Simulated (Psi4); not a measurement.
# O3 (SMILES O=[O+][O-]): wB97X-V/def2-TZVPP

Aim: the vertical singlet–triplet gap of O3 at wB97X-V/def2-TZVPP, from 2 runs. 

Program for the calculation: Psi4 1.11.

3 further runs of the same task are left out: 2 that didn't finish, 1 set aside as unsound or not needed.

**Measured values to compare with.**

NIST CCCBDB quotes, for the gas: dipole moment 0.53 D.

How close the calculation comes is told below.

## Step 1: The structure to begin with

O3: 3 atoms, total charge 0, spin state singlet. SMILES: `O=[O+][O-]`. The coordinates come from a PBE0-D4/def2-TZVP relaxation.

Bond lengths: O1–O2 1.238 Å, O2–O3 1.238 Å. Angles: O1–O2–O3 118.4°.

## Step 2: The energy at wB97X-V/def2-TZVPP

Input file calc.in:

```
memory 1.6 GB

molecule {
  O      0.848700    -0.535900     0.409500
  O     -0.228900    -0.317600    -0.159400
  O     -0.619800     0.853500    -0.250100
  symmetry c1
  no_reorient
  no_com
}

set globals {
  basis def2-TZVPP
  puream true
  e_convergence 1e-09
  d_convergence 1e-08
  scf_type pk
  dft_radial_points 99
  dft_spherical_points 590
}

e = energy("wb97x-v")
```

Run with:

```bash
$ psi4 -i calc.in -o calc.out -n 1
```

calc.out:

```text
[...]
  Running in c1 symmetry.
[...]
  Nuclear repulsion =   70.641648328371062
[...]
  Multiplicity = 1
[...]
  Nalpha       = 12
  Nbeta        = 12
[...]
    Number of basis functions: 93
[...]
   @RKS iter   1:  -225.26183592970671   -2.32778e-01   7.65435e-03 ADIIS/DIIS
[...]
   @RKS iter  11:  -225.43001925161823   -1.67404e-11   7.55967e-09 DIIS
[...]
    Orbital Energies [Eh]
    ---------------------
    Doubly Occupied:
       1A    -19.528137     2A    -19.331161     3A    -19.331127
       4A     -1.528367     5A     -1.247179     6A     -0.903585
       7A     -0.738199     8A     -0.725368     9A     -0.712445
      10A     -0.466471    11A     -0.462153    12A     -0.449573
[...]
  @RKS Final Energy:  -225.43001925161823
   => Energetics <=
    Nuclear Repulsion Energy =             70.6416483283710619
    One-Electron Energy =                -448.9680409312896927
    Two-Electron Energy =                 171.0960837267123793
    DFT Exchange-Correlation Energy =     -18.2993982567119602
    Empirical Dispersion Energy =           0.0000000000000000
    VV10 Nonlocal Energy =                  0.0996878812999962
    Total Energy =                       -225.4300192516182335
[...]
 Multipole Moments:
 ------------------------------------------------------------------------------------
     Multipole            Electronic (a.u.)      Nuclear  (a.u.)        Total (a.u.)
 ------------------------------------------------------------------------------------
 L = 1.  Multiply by 2.5417464519 to convert [e a0] to [Debye]
 Dipole X            :         -0.1561946            0.0000000           -0.1561946
 Dipole Y            :         -0.2167006            0.0000000           -0.2167006
 Dipole Z            :         -0.1087677            0.0000000           -0.1087677
 Magnitude           :                                                    0.2884204
[...]
```

Wall time 49 s (1 thread of Intel Xeon Platinum 8259CL at 2.50GHz (Skylake/Cascade Lake), shared host); peak memory 0.82 GiB.

## Step 3: The triplet at the same level

Input file calc.inp:

```
memory 1.6 GB

molecule mol {
  0 3
  O      0.848700    -0.535900     0.409500
  O     -0.228900    -0.317600    -0.159400
  O     -0.619800     0.853500    -0.250100
  units angstrom
  symmetry c1
}

set basis def2-TZVPP
set reference uks
set puream true
set e_convergence 1e-09
set d_convergence 1e-08
set scf_type pk
set dft_radial_points 99
set dft_spherical_points 590
set maxiter 100

energy_value, wavefunction = energy('wb97x-v', return_wfn=True)
print_variables()
```

Run with:

```bash
$ psi4 -i calc.inp -o calc.out -n 1
```

calc.out:

```text
[...]
  Running in c1 symmetry.
[...]
  Nuclear repulsion =   70.641648328371076
[...]
  Multiplicity = 3
[...]
  Nalpha       = 13
  Nbeta        = 11
[...]
    Number of basis functions: 93
[...]
   @UKS iter   1:  -225.25210088834120   -2.23043e-01   6.46817e-03 DIIS/ADIIS
[...]
   @UKS iter  13:  -225.37786753774023   -7.44649e-12   5.05042e-09 DIIS
[...]
   @S^2 Observed:                2.014026767E+00
[...]
    Orbital Energies [Eh]
    ---------------------
    Alpha Occupied:
       1A    -19.491266     2A    -19.337148     3A    -19.337140
       4A     -1.530905     5A     -1.262259     6A     -0.932650
       7A     -0.758727     8A     -0.738351     9A     -0.727753
      10A     -0.522540    11A     -0.491857    12A     -0.490501
      13A     -0.394926
    Alpha Virtual:
      14A      0.196331    15A      0.272407    16A      0.380808
      17A      0.447402    18A      0.450688    19A      0.473421
      20A      0.522258    21A      0.528365    22A      0.555573
      23A      0.577077    24A      0.588346    25A      0.639475
[...]
  @UKS Final Energy:  -225.37786753774023
   => Energetics <=
    Nuclear Repulsion Energy =             70.6416483283710761
    One-Electron Energy =                -449.0768421972724695
    Two-Electron Energy =                 171.2946337385114361
    DFT Exchange-Correlation Energy =     -18.3370590489773164
    Empirical Dispersion Energy =           0.0000000000000000
    VV10 Nonlocal Energy =                  0.0997516416270356
    Total Energy =                       -225.3778675377402294
[...]
 Multipole Moments:
 ------------------------------------------------------------------------------------
     Multipole            Electronic (a.u.)      Nuclear  (a.u.)        Total (a.u.)
 ------------------------------------------------------------------------------------
 L = 1.  Multiply by 2.5417464519 to convert [e a0] to [Debye]
 Dipole X            :         -0.1330945            0.0000000           -0.1330945
 Dipole Y            :         -0.1530273            0.0000000           -0.1530273
 Dipole Z            :          0.0000000            0.0000000            0.0000000
 Magnitude           :                                                    0.2028091
[...]
```

Wall time 68 s (1 thread of Intel Xeon Platinum 8259CL at 2.50GHz (Skylake/Cascade Lake), shared host); peak memory 0.82 GiB.

## Step 4: Summary of results

Level: wB97X-V/def2-TZVPP.

| quantity | value |
| --- | --- |
| singlet: total energy | -225.43002 Eh |
| singlet: dipole moment | 0.73 D |
| singlet: HOMO energy | -12.23 eV |
| singlet: LUMO energy | -2.37 eV |
| singlet: HOMO–LUMO gap | 9.86 eV |
| triplet: total energy | -225.37787 Eh |
| triplet: dipole moment | 0.52 D |
| triplet: HOMO energy (highest over α and β) | -10.75 eV |
| triplet: LUMO energy (lowest over α and β) | -3.73 eV |
| triplet: ⟨S²⟩ | 2.014 |
| vertical energy of the triplet above the singlet | 1.419 eV |

In words: At this shape the triplet lies 1.42 eV (33 kcal/mol) above the singlet. At wB97X-V/def2-TZVPP: The measured dipole moment is 0.53 D (NIST CCCBDB); the computed value is 0.20 D (38 %) too high.
